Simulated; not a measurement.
# AlNH3 (quartet): inputs that go wrong at distance Al1–H4 along a hydrogen transfer = 1.804 Å

2 inputs are run for AlNH3 (quartet) as typed; the log has to tell whether the result can be used and what must change.

Program: an electronic-structure code, Gaussian basis. Level of theory: the settings change from run to run. These are calculated values, not measurements.

**1. What is computed**

The geometry derives from fragments relaxed apart (PBE0/def2-TZVP) and kept rigid, so it is no stationary point. A hydrogen atom is moved between rigid fragments.

5 atoms, charge 0, spin multiplicity 4.

Atoms are counted from 1 here; the program's logs count them from 0.

Bond lengths: Al1–H2 1.586 Å, Al1–H3 1.586 Å, Al1–H4 1.804 Å. Angles: H2–Al1–H3 120.0°, H2–Al1–H4 120.0°, H3–Al1–H4 120.0°.

**2. Attempt 1**

File in.yaml:

```yaml
crystal:
  periodic: [false, false, false]
  atoms:
    - {symbol: Al, position_ang: [-1.084171, 0.000000, 0.000000]}
    - {symbol: H, position_ang: [-1.877095, 1.373384, 0.000000]}
    - {symbol: H, position_ang: [-1.877095, -1.373384, 0.000000]}
    - {symbol: H, position_ang: [0.719829, 0.000000, 0.000000]}
    - {symbol: N, position_ang: [2.306829, 0.000000, 0.000000]}
basis:
  gaussian: {orbitals: cc-pVDZ}
magnetization: {spin_polarized: false, initial_magnetization: 11}
hamiltonian: {xc: hf}
output: {orbitals: {seedname: orbitals}}
```

Run with:

```bash
$ dft run in.yaml --threads 1 --pin off --events-out ev --progress --plain --max-ram 2393MiB
```

Output:

```text
Functional definition: HF
  name "HF"
  cite "Fock, Z. Phys. 61, 126 (1930) doi:10.1007/BF01340294"
  parent pbe
  exchange = exact_x
  correlation = 0
448 factors; integrals over basis functions are off by at most 2.0e-3 eV
mean field evaluation 1: about -8066.9693 eV, gradient 3.2e1 eV
mean field evaluation 2: about -8067.2252 eV, gradient 3.2e1 eV
mean field evaluation 4: about -8074.6950 eV, gradient 1.0e0 eV
mean field evaluation 8: about -8074.8345 eV, gradient 2.5e-1 eV
a density is far from that of the atoms, so the factors are made again for it
485 factors; integrals over basis functions are off by at most 1.8e-3 eV
mean field evaluation 16: about -8074.4700 eV, gradient 9.6e-3 eV
mean field -8074.83543415 eV, -296.7447288849 hartree, gradient 2.2e-5 eV, S^2 35.750000; 0 other end points of the search recorded, 0 dependent functions left out
reference -8074.83543415 eV, -296.7447288849 hartree; 17, 6 occupied and 30, 41 virtual orbitals, 485 factors
Total energy: -8074.83543415 eV, -296.7447288849 hartree
```

Run time: 0.42 s. Hardware: 1 thread of Arm Neoverse V2, shared host.

**Diagnosis.** The run converged, which proves nothing about the input. Far too many unpaired electrons are asked for. Its energy belongs to the state of multiplicity 12, not to the quartet that was meant. Fix: set initial_magnetization to that of the wanted state.

**3. Attempt 2**

File in.yaml:

```yaml
crystal:
  periodic: [false, false, false]
  atoms:
    - {symbol: Al, position_ang: [-1.084171, 0.000000, 0.000000]}
    - {symbol: H, position_ang: [-1.877095, 1.373384, 0.000000]}
    - {symbol: H, position_ang: [-1.877095, -1.373384, 0.000000]}
    - {symbol: H, position_ang: [0.719829, 0.000000, 0.000000]}
    - {symbol: N, position_ang: [2.306829, 0.000000, 0.000000]}
basis:
  gaussian: {orbitals: cc-pVDZ}
magnetization: {spin_polarized: false, initial_magnetization: 3}
correlation: {method: sc_nevpt2, electrons: all, active_space: {window: {electrons: 5, orbitals: 5}, states: [{multiplicity: 4, irrep: Sigma, weights: [1]}]}}
```

Same command.

Output:

```text
Functional definition: HF
  name "HF"
  cite "Fock, Z. Phys. 61, 126 (1930) doi:10.1007/BF01340294"
  parent pbe
  exchange = exact_x
  correlation = 0
the irreps are read with x along [-0.000, 0.000, 1.000], y along [0.000, -1.000, 0.000] and z along [1.000, 0.000, 0.000] of the geometry given
853 factors; integrals over basis functions are off by at most 2.3e-7 eV
mean field evaluation 1: about -8106.5107 eV, gradient 1.0e1 eV
mean field evaluation 2: about -8106.5338 eV, gradient 1.0e1 eV
mean field evaluation 4: about -8108.2152 eV, gradient 2.6e0 eV
mean field evaluation 8: about -8108.3567 eV, gradient 2.5e-1 eV
mean field evaluation 16: about -8108.3574 eV, gradient 1.9e-6 eV
mean field -8108.35740343 eV, -297.9766385341 hartree, gradient 1.9e-6 eV, S^2 3.750000; 0 other end points of the search recorded, 0 dependent functions left out
reference -8108.35740343 eV, -297.9766385341 hartree; 13, 10 occupied and 34, 37 virtual orbitals, 853 factors
Error: the irrep Sigma is not accepted for these orbitals, which take A1, B1, B2, A2, or 1 to 4
```

Wall time 0.39 s (1 thread of Arm Neoverse V2, shared host).

What is wrong: The run stopped with an error. The symmetry label isn't in the molecule's group. Fix: name an irrep that the log lists.

**4. How the runs ended**

```
attempt                level                ended                                             cause    time
      1           HF/cc-pVDZ            converged     far too many unpaired electrons are asked for  0.42 s
      2  NEVPT2(5,5)/cc-pVDZ  stopped by an error  the symmetry label isn't in the molecule's group  0.39 s
```

1 converged, 1 stopped by an error. The input that converges on a wrong geometry or spin is the dangerous one: no error points at it, so geometry and ⟨S²⟩ have to be checked.
